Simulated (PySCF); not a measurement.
**wB97M-V/cc-pVDZ run of C2H6S (dimethyl sulfide)**

What is the vertical singlet–triplet gap of C2H6S (dimethyl sulfide) at wB97M-V/cc-pVDZ? Input form: a Python script.

The results are computed with PySCF 2.14.0.

4 further runs of the same task are left out: 4 set aside as unsound or not needed.

**The experiment to reproduce.**

From NIST CCCBDB, for the gas: dipole moment 1.5 D.

The runs below are set against these values where they give the same quantity.

## Step 1: The molecule

The species is C2H6S (9 atoms), meant as a singlet with charge 0. As SMILES, `CSC`. The shape is that of a PBE0-D4/def2-TZVP optimisation.

Bond lengths: C1–S2 1.795 Å, S2–C3 1.795 Å, C1–H4 1.092 Å, C1–H5 1.090 Å, C1–H6 1.092 Å, C3–H7 1.092 Å, C3–H8 1.090 Å, C3–H9 1.092 Å. Some angles: C1–S2–C3 99.4°, S2–C1–H4 111.2°, S2–C1–H5 107.2°, S2–C1–H6 111.2°, S2–C3–H7 111.2°, S2–C3–H8 107.2°, S2–C3–H9 111.2°, H4–C1–H5 108.7°, H4–C1–H6 109.7°, H5–C1–H6 108.7°.

## Step 2: The energy at wB97M-V/cc-pVDZ

calc.py reads:

```python
from pyscf import gto, dft

mol = gto.M(
    atom='''
C     -0.897431     1.978354    -1.384224
S      1.561859    -0.350355    -1.579811
C      0.987571    -2.009535     1.322997
H     -2.761457     1.094529    -1.335469
H     -0.764772     3.148284    -3.075340
H     -0.656491     3.182488     0.274199
H     -0.896297    -2.851219     1.342650
H      2.386346    -3.517347     1.450176
H      1.208102    -0.763071     2.952697
''',
    spin=0,
    unit='bohr',
    max_memory=1860,
    verbose=3,
    basis='cc-pvdz',
)

mf = dft.RKS(mol)
mf.xc = 'wb97m-v'
mf.grids.level = 5
mf.nlcgrids.level = 1
mf.conv_tol = 1e-10
mf.kernel()
if not mf.converged:
    mf = mf.newton().run(mf.mo_coeff, mf.mo_occ)

e_final = mf.e_tot
print('E = %.10f Eh' % e_final)
```

Started as:

```
$ OMP_NUM_THREADS=1 python calc.py
```

Log:

```text
converged SCF energy = -477.928270433325
E = -477.9282704333 Eh
```

Run time: 77 s. Hardware: 1 thread of Arm Neoverse V1, shared host; peak memory 0.42 GiB.

## Step 3: The triplet, same level

calc.py reads:

```python
from pyscf import gto, dft

mol = gto.M(
    atom='''
C       -0.474900       1.046900      -0.732500
S        0.826500      -0.185400      -0.836000
C        0.522600      -1.063400       0.700100
H       -1.461300       0.579200      -0.706700
H       -0.404700       1.666000      -1.627400
H       -0.347400       1.684100       0.145100
H       -0.474300      -1.508800       0.710500
H        1.262800      -1.861300       0.767400
H        0.639300      -0.403800       1.562500
''',
    charge=0,
    basis='cc-pvdz',
    spin=2,
    verbose=4,
    max_memory=1860,
)

ks = dft.UKS(mol, xc='wb97m-v')
ks.grids.level = 5
ks.conv_tol = 1e-10
ks.nlcgrids.level = 1
ks.kernel()
if not ks.converged:
    ks = ks.newton().run(ks.mo_coeff, ks.mo_occ)

e_final = ks.e_tot
print('Final energy', e_final)
```

Started as:

```
$ OMP_NUM_THREADS=1 python calc.py
```

Log:

```text
PySCF version 2.14.0

[INPUT] num. atoms = 9
[INPUT] num. electrons = 34
[INPUT] charge = 0
[INPUT] spin (= nelec alpha-beta = 2S) = 2
[INPUT] symmetry False subgroup None
[INPUT] Mole.unit = angstrom
[INPUT] Symbol           X                Y                Z      unit          X                Y                Z       unit  Magmom
[INPUT]  1 C     -0.474900000000   1.046900000000  -0.732500000000 AA   -0.897430936556   1.978354279807  -1.384224386244 Bohr   0.0
[INPUT]  2 S      0.826500000000  -0.185400000000  -0.836000000000 AA    1.561858641953  -0.350355223494  -1.579811040136 Bohr   0.0
[INPUT]  3 C      0.522600000000  -1.063400000000   0.700100000000 AA    0.987570872698  -2.009534760862   1.322997259808 Bohr   0.0
[INPUT]  4 H     -1.461300000000   0.579200000000  -0.706700000000 AA   -2.761456785827   1.094529371348  -1.335469452230 Bohr   0.0
[INPUT]  5 H     -0.404700000000   1.666000000000  -1.627400000000 AA   -0.764772162611   3.148283723525  -3.075340295117 Bohr   0.0
[INPUT]  6 H     -0.347400000000   1.684100000000   0.145100000000 AA   -0.656490855674   3.182487766380   0.274199260674 Bohr   0.0
[INPUT]  7 H     -0.474300000000  -1.508800000000   0.710500000000 AA   -0.896297100881  -2.851218776744   1.342650411503 Bohr   0.0
[INPUT]  8 H      1.262800000000  -1.861300000000   0.767400000000 AA    2.386346150101  -3.517347235653   1.450175827991 Bohr   0.0
[INPUT]  9 H      0.639300000000  -0.403800000000   1.562500000000 AA    1.208101911434  -0.763071409099   2.952697069633 Bohr   0.0

nuclear repulsion = 111.3970659502
number of shells = 33
number of NR pGTOs = 135
number of NR cGTOs = 76
basis = cc-pvdz
ecp = {}

******** <class 'pyscf.dft.uks.UKS'> ********
method = UKS
initial guess = minao
damping factor = 0
level_shift factor = 0
DIIS = <class 'pyscf.scf.diis.CDIIS'>
diis_start_cycle = 1
diis_space = 8
diis_damp = 0
SCF conv_tol = 1e-10
SCF conv_tol_grad = None
SCF max_cycles = 50
direct_scf = True
direct_scf_tol = 1e-13
number electrons alpha = 18  beta = 16
XC library pyscf.dft.libxc version 7.0.0
    S. Lehtola, C. Steigemann, M. J.T. Oliveira, and M. A.L. Marques.,  SoftwareX 7, 1–5 (2018)
XC functionals = wb97m-v
radial grids:
    Treutler-Ahlrichs [JCP 102, 346 (1995); DOI:10.1063/1.469408] (M4) radial grids

becke partition: Becke, JCP 88, 2547 (1988); DOI:10.1063/1.454033
pruning grids: <function nwchem_prune>
grids dens level: 5
symmetrized grids: False
atomic radii adjust function: <function treutler_atomic_radii_adjust>
** Following is NLC and NLC Grids **
NLC functional = wb97m-v
radial grids:
    Treutler-Ahlrichs [JCP 102, 346 (1995); DOI:10.1063/1.469408] (M4) radial grids

becke partition: Becke, JCP 88, 2547 (1988); DOI:10.1063/1.454033
pruning grids: <function nwchem_prune>
grids dens level: 1
symmetrized grids: False
atomic radii adjust function: <function treutler_atomic_radii_adjust>
small_rho_cutoff = 0
Set gradient conv threshold to 1e-05
tot grids = 270248
tot grids = 31512
init E= -478.105857932243
[... the frontier-level lines of each cycle are left out ...]


cycle= 1 E= -477.697786020391  delta_E= 0.408  |g|= 0.134  |ddm|= 3.64
cycle= 2 E= -477.715483273128  delta_E= -0.0177  |g|= 0.045  |ddm|= 0.267
cycle= 3 E= -477.717831474693  delta_E= -0.00235  |g|= 0.0166  |ddm|= 0.202
cycle= 4 E= -477.718452269095  delta_E= -0.000621  |g|= 0.00796  |ddm|= 0.106
cycle= 5 E= -477.718585295605  delta_E= -0.000133  |g|= 0.00305  |ddm|= 0.073
cycle= 6 E= -477.718609989699  delta_E= -2.47e-05  |g|= 0.00101  |ddm|= 0.0451
cycle= 7 E= -477.718612893032  delta_E= -2.9e-06  |g|= 0.000345  |ddm|= 0.0174
cycle= 8 E= -477.718613276689  delta_E= -3.84e-07  |g|= 0.000171  |ddm|= 0.00735
cycle= 9 E= -477.71861335068  delta_E= -7.4e-08  |g|= 3.71e-05  |ddm|= 0.00329
cycle= 10 E= -477.718613355769  delta_E= -5.09e-09  |g|= 1.02e-05  |ddm|= 0.000836
cycle= 11 E= -477.718613356115  delta_E= -3.46e-10  |g|= 2.21e-06  |ddm|= 0.000236
cycle= 12 E= -477.718613356129  delta_E= -1.39e-11  |g|= 8.21e-07  |ddm|= 3.73e-05
Extra cycle  E= -477.718613356131  delta_E= -1.59e-12  |g|= 5.24e-07  |ddm|= 1.11e-05
converged SCF energy = -477.718613356131  <S^2> = 2.002758  2S+1 = 3.0018381
Final energy -477.71861335613085
```

It took 2 min on 1 thread of Arm Neoverse V1, shared host; peak memory 0.46 GiB.

## Step 4: Outcome

At wB97M-V/cc-pVDZ:

| quantity | value |
| --- | --- |
| singlet: total energy | -477.92827 Eh |
| singlet: dipole moment | 1.47 D |
| singlet: HOMO energy | -8.34 eV |
| singlet: LUMO energy | 3.56 eV |
| singlet: HOMO–LUMO gap | 11.90 eV |
| triplet: total energy | -477.71861 Eh |
| triplet: dipole moment | 1.07 D |
| triplet: HOMO energy (highest over α and β) | -2.75 eV |
| triplet: LUMO energy (lowest over α and β) | -1.93 eV |
| triplet: ⟨S²⟩ | 2.003 |
| vertical energy of the triplet above the singlet | 5.705 eV |

What this shows: At this shape the triplet lies 5.71 eV (550 kJ/mol) above the singlet. Mulliken charges (singlet) run from -0.10 on C1 to +0.05 on H5; they depend strongly on the basis. At wB97M-V/cc-pVDZ: Experiment gives 1.50 D for the dipole moment (NIST CCCBDB), so the computed value is 0.03 D (2.0 %) too low. Mulliken charges (triplet) run from -0.11 on C1 to +0.04 on S2.
